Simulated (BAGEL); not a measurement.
# C4H5N ((Z)-2-Butenenitrile) at PBE0/6-31G(d) (density fitting with cc-pvqz-jkfit, spherical functions)

Aim: the energy change on altering one bond length of C4H5N ((Z)-2-Butenenitrile) at PBE0/6-31G* (density fitting with cc-pvqz-jkfit, spherical functions), from 2 runs. 

The calculation is run with BAGEL 1.2.2.

**What was measured.**

NIST CCCBDB quotes, for the gas: dipole moment 4.08 D.

How close the calculation comes is told below.

## Step 1: The structure to begin with

The species is C4H5N (10 atoms), meant as a singlet with charge 0. As SMILES, `C/C=C\C#N`. The coordinates come from a PBE0-D4/def2-TZVP relaxation.

Bond lengths: C1–C2 1.482 Å, C2–C3 1.335 Å, C3–C4 1.422 Å, C4–N5 1.153 Å, C1–H6 1.090 Å, C1–H7 1.094 Å, C1–H8 1.094 Å, C2–H9 1.087 Å, C3–H10 1.084 Å. Some angles: C1–C2–C3 125.9°, C2–C3–C4 122.8°, C3–C4–N5 179.4°, C1–C2–H9 117.0°, C3–C2–H9 117.1°, C2–C1–H6 112.1°, C2–C1–H7 110.3°, C2–C1–H8 110.3°, C2–C3–H10 121.1°, C4–C3–H10 116.1°.

## Step 2: The energy at PBE0/6-31G(d) (density fitting with cc-pvqz-jkfit, spherical functions)

File dft.json:

```json
{ "bagel" : [

{
  "title" : "molecule",
  "basis" : "6-31gs.json",
  "df_basis" : "cc-pvqz-jkfit",
  "angstrom" : true,
  "geometry" : [
    { "atom" : "C", "xyz" : [      -0.874350,      -0.903410,       0.329390 ] },
    { "atom" : "C", "xyz" : [       0.499540,      -0.370780,       0.490720 ] },
    { "atom" : "C", "xyz" : [       1.000340,       0.703190,      -0.123930 ] },
    { "atom" : "C", "xyz" : [       0.245920,       1.488860,      -1.037750 ] },
    { "atom" : "N", "xyz" : [      -0.355550,       2.133460,      -1.780250 ] },
    { "atom" : "H", "xyz" : [      -1.464900,      -0.309790,      -0.368830 ] },
    { "atom" : "H", "xyz" : [      -0.841030,      -1.937140,      -0.028320 ] },
    { "atom" : "H", "xyz" : [      -1.388710,      -0.925420,       1.295110 ] },
    { "atom" : "H", "xyz" : [       1.158350,      -0.903380,       1.171210 ] },
    { "atom" : "H", "xyz" : [       2.020400,       1.024390,       0.052650 ] }
  ]
},

{ "title" : "ks", "xc_func" : "pbe0" },

{ "title" : "print", "file" : "orbitals.molden", "orbitals" : true }

]}
```

The basis set 6-31G* is read from a file made from the Basis Set Exchange's data (not shown).

On the command line:

```
$ BAGEL_NUM_THREADS=1 BAGEL dft.json > dft.out
```

Output:

```text
* using 1 threads per process

  ===============================================================
  ===============================================================

  *** Geometry ***

  { "atom" : "C", "xyz" : [     -1.652282,     -1.707197,      0.622457 ] },
  { "atom" : "C", "xyz" : [      0.943994,     -0.700673,      0.927326 ] },
  { "atom" : "C", "xyz" : [      1.890369,      1.328837,     -0.234194 ] },
  { "atom" : "C", "xyz" : [      0.464721,      2.813538,     -1.961063 ] },
  { "atom" : "N", "xyz" : [     -0.671892,      4.031655,     -3.364185 ] },
  { "atom" : "H", "xyz" : [     -2.768260,     -0.585418,     -0.696988 ] },
  { "atom" : "H", "xyz" : [     -1.589316,     -3.660664,     -0.053517 ] },
  { "atom" : "H", "xyz" : [     -2.624282,     -1.748790,      2.447403 ] },
  { "atom" : "H", "xyz" : [      2.188964,     -1.707141,      2.213266 ] },
  { "atom" : "H", "xyz" : [      3.818003,      1.935817,      0.099494 ] },

  Number of auxiliary basis functions:      785

  Since a DF basis is specified, we compute 2- and 3-index integrals:
    o Being stored without compression. Storage requirement is 0.040 GB

  Number of basis functions:       80
  Number of electrons      :       36

    * METHOD: MOLECULE                             0.67

  *** Kohn-Sham DFT ***

    * Removing 18995 points whose weight is below 1.00e-10
    * Grid points: 130065

  === Nuclear Repulsion ===
   142.5405303789

       - DIIS with orbital gradients will be used.

  === KS iteration (pbe0 / 6-31gs.json) ===
      0       -171.05200172          0.15889047           0.40
      1       -145.92113073          0.14729844           0.39
      2       -159.04029680          0.16772565           0.39
      3       -190.36279170          0.13345989           0.39
      4       -204.39186144          0.08369770           0.39
      5       -208.48943266          0.05286533           0.39
      6       -209.69668448          0.02303206           0.39
      7       -209.75027203          0.01795148           0.39
      8       -209.87218186          0.00662910           0.39
      9       -209.88670650          0.00303551           0.39
     10       -209.89063989          0.00042005           0.39
     11       -209.89069945          0.00018620           0.39
     12       -209.89071213          0.00006574           0.40
     13       -209.89071403          0.00000965           0.41
     14       -209.89071407          0.00000249           0.39
     15       -209.89071408          0.00000126           0.40
     16       -209.89071408          0.00000170           0.40
     17       -209.89071408          0.00000012           0.40
     18       -209.89071408          0.00000005           0.40
     19       -209.89071408          0.00000005           0.40
     20       -209.89071408          0.00000001           0.40
    * SCF iteration converged.

    * Permanent dipole moment:
           (   -0.508062,     1.131004,    -1.076058) a.u.

    * METHOD: KS                                   8.95

    * METHOD: PRINT                                0.01

  ===============================================================
```

It took 9.9 s on 1 thread of Arm Neoverse V2, shared host; peak memory 0.49 GiB.

## Step 3: The distorted shape at the same level

File input.json:

```json
{ "bagel": [

{
  "title": "molecule",
  "basis": "6-31gs.json",
  "df_basis": "cc-pvqz-jkfit",
  "angstrom": true,
  "geometry": [
    { "atom": "C", "xyz": [   -0.497134,   -1.296251,    0.786307 ] },
    { "atom": "C", "xyz": [    0.876756,   -0.763621,    0.947637 ] },
    { "atom": "C", "xyz": [    1.377556,    0.310349,    0.332987 ] },
    { "atom": "C", "xyz": [    0.245920,    1.488860,   -1.037750 ] },
    { "atom": "N", "xyz": [   -0.355550,    2.133460,   -1.780250 ] },
    { "atom": "H", "xyz": [   -1.087684,   -0.702631,    0.088087 ] },
    { "atom": "H", "xyz": [   -0.463814,   -2.329981,    0.428597 ] },
    { "atom": "H", "xyz": [   -1.011494,   -1.318261,    1.752027 ] },
    { "atom": "H", "xyz": [    1.535566,   -1.296221,    1.628127 ] },
    { "atom": "H", "xyz": [    2.397616,    0.631549,    0.509567 ] }
  ]
},
{ "title": "ks", "xc_func": "pbe0" },
{ "title": "print", "file": "orbitals.molden", "orbitals": true }

]}
```

The basis set 6-31G* is read from a file made from the Basis Set Exchange's data (not shown).

On the command line:

```
$ BAGEL_NUM_THREADS=1 BAGEL input.json > input.out
```

Output:

```text
* using 1 threads per process

  ===============================================================
  ===============================================================

  *** Geometry ***

  { "atom" : "C", "xyz" : [     -0.939447,     -2.449559,      1.485905 ] },
  { "atom" : "C", "xyz" : [      1.656829,     -1.443035,      1.790774 ] },
  { "atom" : "C", "xyz" : [      2.603204,      0.586475,      0.629254 ] },
  { "atom" : "C", "xyz" : [      0.464721,      2.813538,     -1.961063 ] },
  { "atom" : "N", "xyz" : [     -0.671892,      4.031655,     -3.364185 ] },
  { "atom" : "H", "xyz" : [     -2.055425,     -1.327780,      0.166460 ] },
  { "atom" : "H", "xyz" : [     -0.876481,     -4.403026,      0.809931 ] },
  { "atom" : "H", "xyz" : [     -1.911447,     -2.491152,      3.310851 ] },
  { "atom" : "H", "xyz" : [      2.901799,     -2.449503,      3.076714 ] },
  { "atom" : "H", "xyz" : [      4.530838,      1.193455,      0.962942 ] },

  Number of auxiliary basis functions:      785

  Since a DF basis is specified, we compute 2- and 3-index integrals:
    o Being stored without compression. Storage requirement is 0.040 GB

  Number of basis functions:       80
  Number of electrons      :       36

    * METHOD: MOLECULE                             0.66

  *** Kohn-Sham DFT ***

    * Removing 17911 points whose weight is below 1.00e-10
    * Grid points: 131149

  === Nuclear Repulsion ===
   130.4962921678

       - DIIS with orbital gradients will be used.

  === KS iteration (pbe0 / 6-31gs.json) ===
      0       -178.84518556          0.13930575           0.43
      1       -158.28224634          0.14545125           0.43
      2       -165.81765175          0.14708441           0.42
      3       -185.05680382          0.18059128           0.41
      4       -200.62030457          0.08563024           0.40
      5       -207.33829588          0.06771267           0.42
      6       -209.66281279          0.01655796           0.42
      7       -209.57253087          0.02337291           0.41
      8       -209.76278807          0.00537404           0.42
      9       -209.77256068          0.00222065           0.42
     10       -209.77458673          0.00054188           0.41
     11       -209.77474080          0.00009201           0.41
     12       -209.77474317          0.00005677           0.41
     13       -209.77474473          0.00000961           0.40
     14       -209.77474477          0.00000411           0.40
     15       -209.77474477          0.00000291           0.41
     16       -209.77474477          0.00000047           0.41
     17       -209.77474477          0.00000017           0.41
     18       -209.77474477          0.00000010           0.41
     19       -209.77474477          0.00000002           0.41
     20       -209.77474477          0.00000001           0.40
     21       -209.77474477          0.00000001           0.42
    * SCF iteration converged.

    * Permanent dipole moment:
           (   -0.768205,     1.453860,    -1.430918) a.u.

    * METHOD: KS                                   9.71

    * METHOD: PRINT                                0.01

  ===============================================================
```

Run time: 11 s. Hardware: 1 thread of Arm Neoverse V2, shared host; peak memory 0.49 GiB.

## Step 4: Outcome

Level: PBE0/6-31G* (density fitting with cc-pvqz-jkfit, spherical functions).

| quantity | value |
| --- | --- |
| first shape: total energy | -209.89071 Eh |
| first shape: dipole moment | 4.17 D |
| first shape: HOMO energy | -7.73 eV |
| first shape: LUMO energy | -1.00 eV |
| first shape: HOMO–LUMO gap | 6.73 eV |
| distorted shape: total energy | -209.77474 Eh |
| distorted shape: dipole moment | 5.54 D |
| distorted shape: HOMO energy | -8.39 eV |
| distorted shape: LUMO energy | -2.07 eV |
| distorted shape: HOMO–LUMO gap | 6.32 eV |
| energy change with the C3–C4 bond stretched from 1.422 to 2.133 Å | 3.156 eV |

What this shows: With the C3–C4 bond stretched from 1.422 to 2.133 Å the energy rises by 3.16 eV (73 kcal/mol). The first shape isn't relaxed at this level, so the change isn't measured from a minimum. Experiment gives 4.08 D for the dipole moment (NIST CCCBDB), so the computed value is 0.09 D (2.3 %) too high.
